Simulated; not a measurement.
In plane-wave PAW r²SCAN+D4, Ge in the diamond structure (Fd-3m) relaxes to a = 5.656 Å. Ge has 4 nearest neighbours from 2.45 Å (tetrahedral).

The Kohn–Sham gap is 0.46 eV (direct). The valence maximum lies at Γ and the conduction minimum at Γ.

Measured, for comparison: gap (eV) 0.79 [static lattice; as given in Anna Miglio, Véronique Brousseau-Couture, Emile Godbout et al., npj Computational Materials (2020), arXiv:2011.12765] against 0.46 (no spin–orbit coupling); a (Å) 5.644 [static lattice; 0 K; as given in Daniel Mejia-Rodriguez, S. B. Trickey, Physical review. B. (2018), arXiv:1807.09216] against 5.656. The calculation is for a static lattice.

The cell was relaxed with r²SCAN+D4 under the symmetry of its start. Scalar-relativistic: spin–orbit coupling is off unless named, which matters more the heavier the elements.

Potentials: the later of the program's two PAW sets.
